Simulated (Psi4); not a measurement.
# PN (phosphorus nitride) at HSE06/aug-cc-pVTZ

What is the vertical singlet–triplet gap of PN (phosphorus nitride) at HSE06/aug-cc-pVTZ? 

Program for the calculation: Psi4 1.11.

8 further runs of the same task are left out: 8 that didn't finish.

**The experiment to reproduce.**

From NIST CCCBDB, for the gas: dipole moment 2.75 D.

The runs below are set against these values where they give the same quantity.

## (1) The molecule

The species is PN (2 atoms), meant as a singlet with charge 0. As SMILES, `N#P`. Geometry: the measured bond length.

Bond lengths: N1–P2 1.491 Å.

## (2) Energy and gradient at HSE06/aug-cc-pVTZ

File run.py:

```python
import psi4

psi4.set_memory(1600000000)
psi4.set_num_threads(1)
psi4.set_output_file('run.log', False)

geom = psi4.geometry("""
0 1
N      0.00000000     0.00000000     0.00000000
P      0.00000000     0.00000000     2.81732843
units au
symmetry c1
""")

psi4.set_options({
    'basis': 'aug-cc-pVTZ',
    'puream': True,
    'e_convergence': 1e-09,
    'd_convergence': 1e-08,
    'scf_type': 'pk',
    'dft_radial_points': 99,
    'dft_spherical_points': 590,
})

energy_value, wavefunction = psi4.gradient("hse06", return_wfn=True)
psi4.oeprop(wavefunction, "MAYER_INDICES", "LOWDIN_CHARGES", "QUADRUPOLE")
print('gradient / Eh bohr^-1')
print(energy_value.np.round(6))
print(f'energy = {wavefunction.energy():.10f} Eh')
```

On the command line:

```sh
$ python run.py
```

run.log:

```text
[...]
  Running in c1 symmetry.
[...]
  Nuclear repulsion =   37.269350240433290
[...]
  Multiplicity = 1
[...]
  Nalpha       = 11
  Nbeta        = 11
[...]
    Number of basis functions: 96
[...]
   @RKS iter   1:  -395.50066123193358   -6.29324e-02   9.77162e-03 ADIIS/DIIS
[...]
   @RKS iter  11:  -395.92185618307280   -3.63798e-12   4.37797e-09 DIIS
[...]
    Orbital Energies [Eh]
    ---------------------
    Doubly Occupied:
       1A    -77.272820     2A    -14.411992     3A     -6.646759
       4A     -4.782047     5A     -4.782047     6A     -4.777318
       7A     -0.863101     8A     -0.497822     9A     -0.335385
      10A     -0.335385    11A     -0.327875
[...]
  @RKS Final Energy:  -395.92185618307280
   => Energetics <=
    Nuclear Repulsion Energy =             37.2693502404332904
    One-Electron Energy =                -619.9315837028957503
    Two-Electron Energy =                 209.6547734437635313
    DFT Exchange-Correlation Energy =     -22.9143961643738514
    Empirical Dispersion Energy =           0.0000000000000000
    VV10 Nonlocal Energy =                  0.0000000000000000
    Total Energy =                       -395.9218561830728049
[...]
  -Total Gradient:
     Atom            X                  Y                   Z
    ------   -----------------  -----------------  -----------------
       1       -0.000000000000    -0.000000000000    -0.008527207845
       2        0.000000000000    -0.000000000000     0.008534316125
[...]
 Multipole Moments:
 ------------------------------------------------------------------------------------
     Multipole            Electronic (a.u.)      Nuclear  (a.u.)        Total (a.u.)
 ------------------------------------------------------------------------------------
 L = 1.  Multiply by 2.5417464519 to convert [e a0] to [Debye]
 Dipole X            :          0.0000000            0.0000000            0.0000000
 Dipole Y            :          0.0000000            0.0000000            0.0000000
 Dipole Z            :          1.5385610           -0.4240837            1.1144773
 Magnitude           :                                                    1.1144773
 L = 2.  Multiply by 1.3450342976 to convert [e a0^2] to [Debye ang]
 Quadrupole XX       :        -13.0748777            0.0000000          -13.0748777
 Quadrupole XY       :         -0.0000000            0.0000000           -0.0000000
[...]
```

On the terminal:

```text
gradient / Eh bohr^-1
[[-0.       -0.       -0.008527]
 [ 0.       -0.        0.008534]]
energy = -395.9218561831 Eh
```

Run time: 25 s. Hardware: 1 thread of Intel Xeon 6975P-C (Granite Rapids), shared host; peak memory 0.95 GiB.

## (3) The triplet at the same level

File calc.dat:

```
memory 1600 mb

molecule {
  0 3
  N      0.00000000     0.00000000     0.00000000
  P      0.00000000     0.00000000     2.81732843
  units bohr
  symmetry c1
}

set {
  basis                aug-cc-pVTZ
  reference            uks
  puream               true
  e_convergence        1e-09
  d_convergence        1e-08
  scf_type             pk
  dft_radial_points    99
  dft_spherical_points 590
  maxiter              100
}

result, w = gradient("hse06", return_wfn=True)
oeprop(w, "WIBERG_LOWDIN_INDICES", "MAYER_INDICES", "DIPOLE", title="HSE06")
print_variables()
```

On the command line:

```sh
$ psi4 -n 1 calc.dat calc.out
```

calc.out:

```text
[...]
  Running in c1 symmetry.
[...]
  Nuclear repulsion =   37.269350240433290
[...]
  Multiplicity = 3
[...]
  Nalpha       = 12
  Nbeta        = 10
[...]
    Number of basis functions: 96
[...]
   @UKS iter   1:  -395.40521673357631    3.25121e-02   9.04522e-03 ADIIS/DIIS
[...]
   @UKS iter  15:  -395.78105217234815   -2.16005e-12   2.89562e-09 DIIS
[...]
   @S^2 Observed:                2.022542089E+00
[...]
    Orbital Energies [Eh]
    ---------------------
    Alpha Occupied:
       1A    -77.291611     2A    -14.448679     3A     -6.659738
       4A     -4.798262     5A     -4.794415     6A     -4.792345
       7A     -0.909860     8A     -0.550087     9A     -0.404011
      10A     -0.380706    11A     -0.364418    12A     -0.179152
    Alpha Virtual:
      13A     -0.120956    14A     -0.001061    15A      0.009737
      16A      0.034251    17A      0.039221    18A      0.064472
      19A      0.103947    20A      0.105113    21A      0.105513
      22A      0.106795    23A      0.107397    24A      0.192101
      25A      0.194360    26A      0.197701    27A      0.269191
[...]
  @UKS Final Energy:  -395.78105217234815
   => Energetics <=
    Nuclear Repulsion Energy =             37.2693502404332904
    One-Electron Energy =                -619.4455149021250691
    Two-Electron Energy =                 209.3189986036806545
    DFT Exchange-Correlation Energy =     -22.9238861143370087
    Empirical Dispersion Energy =           0.0000000000000000
    VV10 Nonlocal Energy =                  0.0000000000000000
    Total Energy =                       -395.7810521723481543
[...]
  -Total Gradient:
     Atom            X                  Y                   Z
    ------   -----------------  -----------------  -----------------
       1       -0.000000000000    -0.000000000000     0.058074200469
       2       -0.000000000000     0.000000000000    -0.058086051060
[...]
 Multipole Moments:
 ------------------------------------------------------------------------------------
     Multipole            Electronic (a.u.)      Nuclear  (a.u.)        Total (a.u.)
 ------------------------------------------------------------------------------------
 L = 1.  Multiply by 2.5417464519 to convert [e a0] to [Debye]
 Dipole X            :         -0.0000000            0.0000000           -0.0000000
 Dipole Y            :         -0.0000000            0.0000000           -0.0000000
 Dipole Z            :          0.8709395           -0.4240837            0.4468557
 Magnitude           :                                                    0.4468557
[...]
```

Wall time 32 s (1 thread of Intel Xeon 6975P-C (Granite Rapids), shared host); peak memory 0.94 GiB.

## (4) Results

At HSE06/aug-cc-pVTZ:

| quantity | value |
| --- | --- |
| singlet: total energy | -395.92186 Eh |
| singlet: dipole moment | 2.83 D |
| singlet: HOMO energy | -8.92 eV |
| singlet: LUMO energy | -2.83 eV |
| singlet: HOMO–LUMO gap | 6.09 eV |
| singlet: largest force on an atom | 0.439 eV/Å |
| triplet: total energy | -395.78105 Eh |
| triplet: dipole moment | 1.14 D |
| triplet: HOMO energy (highest over α and β) | -4.87 eV |
| triplet: ⟨S²⟩ | 2.023 |
| triplet: largest force on an atom | 2.987 eV/Å |
| vertical energy of the triplet above the singlet | 3.831 eV |

At this shape the triplet lies 3.83 eV (370 kJ/mol) above the singlet. The largest force (singlet) is 0.44 eV/Å: the shape isn't a stationary point for this species at this level. At HSE06/aug-cc-pVTZ: Experiment gives 2.75 D for the dipole moment (NIST CCCBDB), so the computed value is 0.08 D (3 %) too high.
